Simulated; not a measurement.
# CHN with N2: structure and interaction energy, part 3 of 4

Gaussian basis. The steps go on from the part before.

### Step 14. HSE06-D4/def2-TZVPPD

The inputs:

ab/in.yaml

```yaml
crystal:
  periodic: [false, false, false]
  atoms:
    - {symbol: C, position_ang: [-0.201481, -0.161854, -1.595571]}
    - {symbol: N, position_ang: [-0.346601, -0.278801, -2.726116]}
    - {symbol: H, position_ang: [-0.065640, -0.052367, -0.539505]}
    - {symbol: N, position_ang: [0.240046, 0.192925, 1.892900]}
    - {symbol: N, position_ang: [0.373576, 0.300096, 2.968292]}
basis:
  gaussian: {orbitals: "def2-TZVPPD.json"}
hamiltonian: {xc: hse06, dispersion: d4}
```

a/in.yaml

```yaml
crystal:
  periodic: [false, false, false]
  atoms:
    - {symbol: C, position_ang: [-0.201481, -0.161854, -1.595571]}
    - {symbol: N, position_ang: [-0.346601, -0.278801, -2.726116]}
    - {symbol: H, position_ang: [-0.065640, -0.052367, -0.539505]}
basis:
  gaussian:
    orbitals: "def2-TZVPPD.json"
    ghost_atoms:
      - {symbol: N, position_ang: [0.240046, 0.192925, 1.892900]}
      - {symbol: N, position_ang: [0.373576, 0.300096, 2.968292]}
hamiltonian: {xc: hse06, dispersion: d4}
```

b/in.yaml

```yaml
crystal:
  periodic: [false, false, false]
  atoms:
    - {symbol: N, position_ang: [0.240046, 0.192925, 1.892900]}
    - {symbol: N, position_ang: [0.373576, 0.300096, 2.968292]}
basis:
  gaussian:
    orbitals: "def2-TZVPPD.json"
    ghost_atoms:
      - {symbol: C, position_ang: [-0.201481, -0.161854, -1.595571]}
      - {symbol: N, position_ang: [-0.346601, -0.278801, -2.726116]}
      - {symbol: H, position_ang: [-0.065640, -0.052367, -0.539505]}
hamiltonian: {xc: hse06, dispersion: d4}
```

The same command starts each run, in its folder.

On the command line:

```
$ dft run in.yaml --threads 2 --pin off --events-out ev --progress --plain --max-ram 5222MiB
```

Log of ab (excerpt; [...] marks lines left out):

```text
Functional definition: HSE06
  name "HSE06"
  cite "Heyd, Scuseria & Ernzerhof, J. Chem. Phys. 118, 8207 (2003) doi:10.1063/1.1564060"
  cite "Krukau, Vydrov, Izmaylov & Scuseria, J. Chem. Phys. 125, 224106 (2006) doi:10.1063/1.2404663"
  cite "Heyd & Scuseria, J. Chem. Phys. 120, 7274 (2004) doi:10.1063/1.1668634"
  cite "Ernzerhof & Perdew, J. Chem. Phys. 109, 3313 (1998) doi:10.1063/1.476928"
[...]
770 factors; their error is unknown
57 factors; integrals over basis functions are off by at most 1.1e-4 eV
[...]
mean field -5518.04792039 eV, -202.7845208070 hartree, gradient 1.7e-5 eV, S^2 0.000000; 0 other end points of the search recorded, 0 dependent functions left out
reference -5518.04795909 eV, -202.7845222294 hartree; 14, 14 occupied and 151, 151 virtual orbitals, 770 factors
Total energy: -5518.07977737 eV, -202.7856915297 hartree
```

a printed (excerpt; [...] marks lines left out):

```text
[... 6 set-up lines as earlier in the session ...]
[...]
766 factors; their error is unknown
54 factors; integrals over basis functions are off by at most 1.1e-4 eV
[...]
mean field -2539.94190110 eV, -93.3411432308 hartree, gradient 9.3e-6 eV, S^2 0.000000; 0 other end points of the search recorded, 0 dependent functions left out
reference -2539.94193067 eV, -93.3411443177 hartree; 7, 7 occupied and 158, 158 virtual orbitals, 766 factors
Total energy: -2539.95562802 eV, -93.3416476858 hartree
```

Output in b (excerpt; [...] marks lines left out):

```text
[... 6 set-up lines as earlier in the session ...]
[...]
743 factors; their error is unknown
58 factors; integrals over basis functions are off by at most 1.1e-4 eV
[...]
mean field -2978.06069895 eV, -109.4417120845 hartree, gradient 4.6e-5 eV, S^2 0.000000; 0 other end points of the search recorded, 0 dependent functions left out
reference -2978.06072253 eV, -109.4417129511 hartree; 7, 7 occupied and 158, 158 virtual orbitals, 743 factors
Total energy: -2978.06799998 eV, -109.4419803924 hartree
```

They took 0.9 s (ab), 0.75 s (a), 0.75 s (b) on 2 threads of Intel Xeon 6975P-C, shared host.

Interaction energy, ab − a − b: -1.29 kcal/mol.

### Step 15. CCSD(T)/def2-TZVPPD

Each input of step 14 (ab, a, b) changes in the same lines:

```diff
-hamiltonian: {xc: hse06, dispersion: d4}
+correlation: {method: ccsd_t}
```

The same command starts each run, in its folder.

On the command line:

```
$ dft run in.yaml --threads 2 --pin off --events-out ev --progress --plain --max-ram 5222MiB
```

ab printed (excerpt; [...] marks lines left out):

```text
Functional definition: HF
  name "HF"
  cite "Fock, Z. Phys. 61, 126 (1930) doi:10.1007/BF01340294"
[... 1 set-up line as earlier in the session ...]
[...]
1032 factors; integrals over basis functions are off by at most 1.1e-3 eV
[...]
mean field -5494.07079292 eV, -201.9033776250 hartree, gradient 1.3e-6 eV, S^2 0.000000; 0 other end points of the search recorded, 0 dependent functions left out
4 core orbitals not correlated: weight in the atoms' cores, before any rotation towards them, 1.000 or more for the frozen orbitals, at most 0.000 for the correlated occupied ones
reference -5494.07079292 eV, -201.9033776250 hartree; 10, 10 occupied and 151, 151 virtual orbitals, 1032 factors
second order -19.50295415 eV of doubles, -0.00000000 eV of singles
cycle   1  -18.78774104 eV  change    7.2e-1 eV  update   1.1e-1
[...]
cycle   9  -19.59470920 eV  change   -6.5e-6 eV  update   9.3e-6
perturbative correction -0.98346618 eV, -0.0361417154 hartree
Total energy: -5514.64896830 eV, -202.6596116217 hartree
```

a printed (excerpt; [...] marks lines left out):

```text
[... 4 set-up lines as earlier in the session ...]
[...]
1032 factors; integrals over basis functions are off by at most 1.1e-3 eV
[...]
mean field -2528.28183954 eV, -92.9126438721 hartree, gradient 1.7e-6 eV, S^2 0.000000; 0 other end points of the search recorded, 0 dependent functions left out
2 core orbitals not correlated: weight in the atoms' cores, before any rotation towards them, 1.000 or more for the frozen orbitals, at most 0.000 for the correlated occupied ones
reference -2528.28183954 eV, -92.9126438721 hartree; 5, 5 occupied and 158, 158 virtual orbitals, 1032 factors
second order -9.35862435 eV of doubles, -0.00000000 eV of singles
cycle   1  -9.09606524 eV  change    2.6e-1 eV  update   8.0e-2
[...]
cycle   9  -9.48337846 eV  change   -9.9e-6 eV  update   6.3e-6
perturbative correction -0.48182560 eV, -0.0177067642 hartree
Total energy: -2538.24704360 eV, -93.2788583667 hartree
```

Output in b (excerpt; [...] marks lines left out):

```text
[... 4 set-up lines as earlier in the session ...]
[...]
1033 factors; integrals over basis functions are off by at most 1.1e-3 eV
[...]
mean field -2965.76912576 eV, -108.9900051010 hartree, gradient 8.3e-7 eV, S^2 0.000000; 0 other end points of the search recorded, 0 dependent functions left out
2 core orbitals not correlated: weight in the atoms' cores, before any rotation towards them, 1.000 or more for the frozen orbitals, at most 0.000 for the correlated occupied ones
reference -2965.76912576 eV, -108.9900051010 hartree; 5, 5 occupied and 158, 158 virtual orbitals, 1033 factors
second order -10.10988649 eV of doubles, -0.00000000 eV of singles
cycle   1  -9.66784581 eV  change    4.4e-1 eV  update   8.1e-2
[...]
cycle   8  -10.08608055 eV  change   -1.1e-5 eV  update   8.1e-6
perturbative correction -0.49683758 eV, -0.0182584442 hartree
Total energy: -2976.35204388 eV, -109.3789201689 hartree
```

Wall times: 9 s (ab), 5.5 s (a), 5.5 s (b) on 2 threads of Intel Xeon 6975P-C, shared host; peak memory 1.6 GiB.

Interaction energy, ab − a − b: -1.15 kcal/mol.

### Step 16. MP2/def2-QZVPPD

ab/in.yaml: that of step 15 with these lines changed.

```diff
@@ -9,3 +9,3 @@
 basis:
-  gaussian: {orbitals: "def2-TZVPPD.json"}
-correlation: {method: ccsd_t}
+  gaussian: {orbitals: "def2-QZVPPD.json"}
+correlation: {method: mp2}
```

a/in.yaml: that of step 15 with these lines changed.

```diff
@@ -8,3 +8,3 @@
   gaussian:
-    orbitals: "def2-TZVPPD.json"
+    orbitals: "def2-QZVPPD.json"
     ghost_atoms:
@@ -12,2 +12,2 @@
       - {symbol: N, position_ang: [0.373576, 0.300096, 2.968292]}
-correlation: {method: ccsd_t}
+correlation: {method: mp2}
```

b/in.yaml: that of step 15 with these lines changed.

```diff
@@ -7,3 +7,3 @@
   gaussian:
-    orbitals: "def2-TZVPPD.json"
+    orbitals: "def2-QZVPPD.json"
     ghost_atoms:
@@ -12,2 +12,2 @@
       - {symbol: H, position_ang: [-0.065640, -0.052367, -0.539505]}
-correlation: {method: ccsd_t}
+correlation: {method: mp2}
```

Each run has its own folder and the same command.

On the command line:

```
$ dft run in.yaml --threads 2 --pin off --events-out ev --progress --plain --max-ram 5222MiB
```

Output in ab (excerpt; [...] marks lines left out):

```text
[... 4 set-up lines as earlier in the session ...]
[...]
1690 factors; integrals over basis functions are off by at most 1.2e-3 eV
[...]
mean field -5494.28532290 eV, -201.9112614564 hartree, gradient 1.6e-6 eV, S^2 0.000000; 0 other end points of the search recorded, 0 dependent functions left out
4 core orbitals not correlated: weight in the atoms' cores, before any rotation towards them, 1.000 or more for the frozen orbitals, at most 0.000 for the correlated occupied ones
reference -5494.28532290 eV, -201.9112614564 hartree; 10, 10 occupied and 271, 271 virtual orbitals, 1690 factors
second order -20.75462614 eV of doubles, -0.00000000 eV of singles
Total energy: -5515.03994905 eV, -202.6739798991 hartree
```

Log of a (excerpt; [...] marks lines left out):

```text
[... 4 set-up lines as earlier in the session ...]
[...]
1690 factors; integrals over basis functions are off by at most 1.2e-3 eV
[...]
mean field -2528.38185385 eV, -92.9163193304 hartree, gradient 2.2e-6 eV, S^2 0.000000; 0 other end points of the search recorded, 0 dependent functions left out
2 core orbitals not correlated: weight in the atoms' cores, before any rotation towards them, 1.000 or more for the frozen orbitals, at most 0.000 for the correlated occupied ones
reference -2528.38185385 eV, -92.9163193304 hartree; 5, 5 occupied and 278, 278 virtual orbitals, 1690 factors
second order -9.94446724 eV of doubles, -0.00000000 eV of singles
Total energy: -2538.32632110 eV, -93.2817717610 hartree
```

Output in b (excerpt; [...] marks lines left out):

```text
[... 4 set-up lines as earlier in the session ...]
[...]
1690 factors; integrals over basis functions are off by at most 1.2e-3 eV
[...]
mean field -2965.88333181 eV, -108.9942020963 hartree, gradient 2.5e-6 eV, S^2 0.000000; 0 other end points of the search recorded, 0 dependent functions left out
2 core orbitals not correlated: weight in the atoms' cores, before any rotation towards them, 1.000 or more for the frozen orbitals, at most 0.000 for the correlated occupied ones
reference -2965.88333181 eV, -108.9942020963 hartree; 5, 5 occupied and 278, 278 virtual orbitals, 1690 factors
second order -10.77425048 eV of doubles, -0.00000000 eV of singles
Total energy: -2976.65758230 eV, -109.3901484984 hartree
```

They took 4.6 s (ab), 3.3 s (a), 3.3 s (b) on 2 threads of Intel Xeon 6975P-C, shared host; peak memory 0.72 GiB.

E(ab) − E(a) − E(b) = -1.29 kcal/mol.

### Step 17. Hartree-Fock/STO-3G

ab/in.yaml: that of step 16 with these lines changed.

```diff
@@ -9,3 +9,3 @@
 basis:
-  gaussian: {orbitals: "def2-QZVPPD.json"}
-correlation: {method: mp2}
+  gaussian: {orbitals: STO-3G}
+hamiltonian: {xc: hf}
```

a/in.yaml: that of step 16 with these lines changed.

```diff
@@ -8,3 +8,3 @@
   gaussian:
-    orbitals: "def2-QZVPPD.json"
+    orbitals: STO-3G
     ghost_atoms:
@@ -12,2 +12,2 @@
       - {symbol: N, position_ang: [0.373576, 0.300096, 2.968292]}
-correlation: {method: mp2}
+hamiltonian: {xc: hf}
```

b/in.yaml: that of step 16 with these lines changed.

```diff
@@ -7,3 +7,3 @@
   gaussian:
-    orbitals: "def2-QZVPPD.json"
+    orbitals: STO-3G
     ghost_atoms:
@@ -12,2 +12,2 @@
       - {symbol: H, position_ang: [-0.065640, -0.052367, -0.539505]}
-correlation: {method: mp2}
+hamiltonian: {xc: hf}
```

Each run has its own folder and the same command.

On the command line:

```
$ dft run in.yaml --threads 2 --pin off --events-out ev --progress --plain --max-ram 5222MiB
```

Output in ab (excerpt; [...] marks lines left out):

```text
[... 4 set-up lines as earlier in the session ...]
[...]
281 factors; integrals over basis functions are off by at most 3.1e-5 eV
[...]
mean field -5419.69717439 eV, -199.1701975560 hartree, gradient 4.3e-5 eV, S^2 0.000000; 0 other end points of the search recorded, 0 dependent functions left out
reference -5419.69717439 eV, -199.1701975560 hartree; 14, 14 occupied and 7, 7 virtual orbitals, 281 factors
Total energy: -5419.69717439 eV, -199.1701975560 hartree
```

a printed (excerpt; [...] marks lines left out):

```text
[... 4 set-up lines as earlier in the session ...]
[...]
242 factors; integrals over basis functions are off by at most 9.6e-4 eV
[...]
mean field -2494.60541346 eV, -91.6750580406 hartree, gradient 5.4e-5 eV, S^2 0.000000; 0 other end points of the search recorded, 0 dependent functions left out
reference -2494.60541346 eV, -91.6750580406 hartree; 7, 7 occupied and 14, 14 virtual orbitals, 242 factors
Total energy: -2494.60541346 eV, -91.6750580406 hartree
```

Log of b (excerpt; [...] marks lines left out):

```text
[... 4 set-up lines as earlier in the session ...]
[...]
241 factors; integrals over basis functions are off by at most 2.4e-3 eV
[...]
mean field -2925.05720355 eV, -107.4938695555 hartree, gradient 2.4e-5 eV, S^2 0.000000; 0 other end points of the search recorded, 0 dependent functions left out
reference -2925.05720355 eV, -107.4938695555 hartree; 7, 7 occupied and 14, 14 virtual orbitals, 241 factors
Total energy: -2925.05720355 eV, -107.4938695555 hartree
```

Wall times: 0.05 s (ab), 0.05 s (a), 0.05 s (b) on 2 threads of Intel Xeon 6975P-C, shared host.

Interaction energy, ab − a − b: -0.80 kcal/mol.

### Step 18. PBE-D4/STO-3G

The same edit goes into each in.yaml of step 17 (ab, a, b):

```diff
-hamiltonian: {xc: hf}
+hamiltonian: {xc: pbe, dispersion: d4}
```

One command serves all of them, each in its own folder.

On the command line:

```
$ dft run in.yaml --threads 2 --pin off --events-out ev --progress --plain --max-ram 5222MiB
```

ab printed (excerpt; [...] marks lines left out):

```text
[... 4 set-up lines as earlier in the session ...]
[...]
281 factors; integrals over basis functions are off by at most 3.1e-5 eV
[...]
mean field -5442.73784904 eV, -200.0169267320 hartree, gradient 2.6e-6 eV, S^2 0.000000; 0 other end points of the search recorded, 0 dependent functions left out
reference -5442.73786082 eV, -200.0169271648 hartree; 14, 14 occupied and 7, 7 virtual orbitals, 281 factors
Total energy: -5442.77841675 eV, -200.0184175678 hartree
```

a printed (excerpt; [...] marks lines left out):

```text
[... 4 set-up lines as earlier in the session ...]
[...]
242 factors; integrals over basis functions are off by at most 9.6e-4 eV
[...]
mean field -2505.96532609 eV, -92.0925271296 hartree, gradient 2.8e-5 eV, S^2 0.000000; 0 other end points of the search recorded, 0 dependent functions left out
reference -2505.96533589 eV, -92.0925274898 hartree; 7, 7 occupied and 14, 14 virtual orbitals, 242 factors
Total energy: -2505.98386233 eV, -92.0932083237 hartree
```

b printed (excerpt; [...] marks lines left out):

```text
[... 4 set-up lines as earlier in the session ...]
[...]
241 factors; integrals over basis functions are off by at most 2.4e-3 eV
[...]
mean field -2936.71285479 eV, -107.9222068380 hartree, gradient 1.0e-5 eV, S^2 0.000000; 0 other end points of the search recorded, 0 dependent functions left out
reference -2936.71286308 eV, -107.9222071428 hartree; 7, 7 occupied and 14, 14 virtual orbitals, 241 factors
Total energy: -2936.72275025 eV, -107.9225704896 hartree
```

Wall times: 0.15 s (ab), 0.15 s (a), 0.15 s (b) on 2 threads of Intel Xeon 6975P-C, shared host.

Interaction energy, ab − a − b: -1.66 kcal/mol.

### Step 19. B3LYP-D4/6-31G

ab/in.yaml: that of step 18 with these lines changed.

```diff
@@ -9,3 +9,3 @@
 basis:
-  gaussian: {orbitals: STO-3G}
-hamiltonian: {xc: pbe, dispersion: d4}
+  gaussian: {orbitals: 6-31G}
+hamiltonian: {xc: {name: B3LYP}, dispersion: d4}
```

a/in.yaml: that of step 18 with these lines changed.

```diff
@@ -8,3 +8,3 @@
   gaussian:
-    orbitals: STO-3G
+    orbitals: 6-31G
     ghost_atoms:
@@ -12,2 +12,2 @@
       - {symbol: N, position_ang: [0.373576, 0.300096, 2.968292]}
-hamiltonian: {xc: pbe, dispersion: d4}
+hamiltonian: {xc: {name: B3LYP}, dispersion: d4}
```

b/in.yaml: that of step 18 with these lines changed.

```diff
@@ -7,3 +7,3 @@
   gaussian:
-    orbitals: STO-3G
+    orbitals: 6-31G
     ghost_atoms:
@@ -12,2 +12,2 @@
       - {symbol: H, position_ang: [-0.065640, -0.052367, -0.539505]}
-hamiltonian: {xc: pbe, dispersion: d4}
+hamiltonian: {xc: {name: B3LYP}, dispersion: d4}
```

Each run has its own folder and the same command.

On the command line:

```
$ dft run in.yaml --threads 2 --pin off --events-out ev --progress --plain --max-ram 5222MiB
```

ab printed (excerpt; [...] marks lines left out):

```text
[... 6 set-up lines as earlier in the session ...]
[...]
559 factors; integrals over basis functions are off by at most 1.8e-4 eV
[...]
mean field -5520.19760172 eV, -202.8635201387 hartree, gradient 3.3e-5 eV, S^2 0.000000; 0 other end points of the search recorded, 0 dependent functions left out
reference -5520.19777016 eV, -202.8635263288 hartree; 14, 14 occupied and 24, 24 virtual orbitals, 559 factors
Total energy: -5520.26128535 eV, -202.8658604692 hartree
```

Log of a (excerpt; [...] marks lines left out):

```text
[... 6 set-up lines as earlier in the session ...]
[...]
463 factors; integrals over basis functions are off by at most 1.0e-3 eV
[...]
a density is far from that of the atoms, so the factors are made again for it
486 factors; integrals over basis functions are off by at most 1.0e-3 eV
[...]
mean field -2541.31250297 eV, -93.3915119206 hartree, gradient 8.1e-6 eV, S^2 0.000000; 0 other end points of the search recorded, 0 dependent functions left out
reference -2541.31263638 eV, -93.3915168235 hartree; 7, 7 occupied and 31, 31 virtual orbitals, 486 factors
Total energy: -2541.34265710 eV, -93.3926200644 hartree
```

Output in b (excerpt; [...] marks lines left out):

```text
[... 6 set-up lines as earlier in the session ...]
[...]
469 factors; integrals over basis functions are off by at most 1.2e-3 eV
[...]
mean field -2978.82228856 eV, -109.4696999864 hartree, gradient 6.1e-5 eV, S^2 0.000000; 0 other end points of the search recorded, 0 dependent functions left out
reference -2978.82241419 eV, -109.4697046031 hartree; 7, 7 occupied and 31, 31 virtual orbitals, 469 factors
Total energy: -2978.83844076 eV, -109.4702935688 hartree
```

Times: 0.25 s (ab), 0.35 s (a), 0.2 s (b) on 2 threads of Intel Xeon 6975P-C, shared host.

Interaction energy, ab − a − b: -1.85 kcal/mol.

### Step 20. SPW92/def2-SVP

ab/in.yaml: that of step 19 with these lines changed.

```diff
@@ -9,3 +9,3 @@
 basis:
-  gaussian: {orbitals: 6-31G}
-hamiltonian: {xc: {name: B3LYP}, dispersion: d4}
+  gaussian: {orbitals: def2-SVP}
+hamiltonian: {xc: lda}
```

a/in.yaml: that of step 19 with these lines changed.

```diff
@@ -8,3 +8,3 @@
   gaussian:
-    orbitals: 6-31G
+    orbitals: def2-SVP
     ghost_atoms:
@@ -12,2 +12,2 @@
       - {symbol: N, position_ang: [0.373576, 0.300096, 2.968292]}
-hamiltonian: {xc: {name: B3LYP}, dispersion: d4}
+hamiltonian: {xc: lda}
```

b/in.yaml: that of step 19 with these lines changed.

```diff
@@ -7,3 +7,3 @@
   gaussian:
-    orbitals: 6-31G
+    orbitals: def2-SVP
     ghost_atoms:
@@ -12,2 +12,2 @@
       - {symbol: H, position_ang: [-0.065640, -0.052367, -0.539505]}
-hamiltonian: {xc: {name: B3LYP}, dispersion: d4}
+hamiltonian: {xc: lda}
```

One command serves all of them, each in its own folder.

On the command line:

```
$ dft run in.yaml --threads 2 --pin off --events-out ev --progress --plain --max-ram 5222MiB
```

Output in ab (excerpt; [...] marks lines left out):

```text
Functional definition: SPW92
  name "SPW92"
  cite "Dirac, Proc. Camb. Phil. Soc. 26, 376 (1930) doi:10.1017/S0305004100016108"
  cite "Slater, Phys. Rev. 81, 385 (1951) doi:10.1103/PhysRev.81.385"
  cite "Perdew & Wang, Phys. Rev. B 45, 13244 (1992) doi:10.1103/PhysRevB.45.13244"
[...]
732 factors; their error is unknown
[...]
mean field -5472.03732172 eV, -201.0936624932 hartree, gradient 5.2e-5 eV, S^2 0.000000; 0 other end points of the search recorded, 0 dependent functions left out
reference -5472.03733982 eV, -201.0936631584 hartree; 14, 14 occupied and 47, 47 virtual orbitals, 732 factors
Total energy: -5472.03733982 eV, -201.0936631584 hartree
```

Log of a (excerpt; [...] marks lines left out):

```text
[... 5 set-up lines as earlier in the session ...]
[...]
600 factors; their error is unknown
[...]
mean field -2518.06101368 eV, -92.5370354497 hartree, gradient 2.7e-5 eV, S^2 0.000000; 0 other end points of the search recorded, 0 dependent functions left out
reference -2518.06102950 eV, -92.5370360309 hartree; 7, 7 occupied and 54, 54 virtual orbitals, 600 factors
Total energy: -2518.06102950 eV, -92.5370360309 hartree
```

b printed (excerpt; [...] marks lines left out):

```text
[... 5 set-up lines as earlier in the session ...]
[...]
593 factors; their error is unknown
[...]
mean field -2953.87584215 eV, -108.5529349902 hartree, gradient 5.8e-5 eV, S^2 0.000000; 0 other end points of the search recorded, 0 dependent functions left out
reference -2953.87586010 eV, -108.5529356497 hartree; 7, 7 occupied and 54, 54 virtual orbitals, 593 factors
Total energy: -2953.87586010 eV, -108.5529356497 hartree
```

Wall times: 0.15 s (ab), 0.15 s (a), 0.15 s (b) on 2 threads of Intel Xeon 6975P-C, shared host.

Interaction energy, ab − a − b: -2.32 kcal/mol.

(Continued in part 4 of 4.)
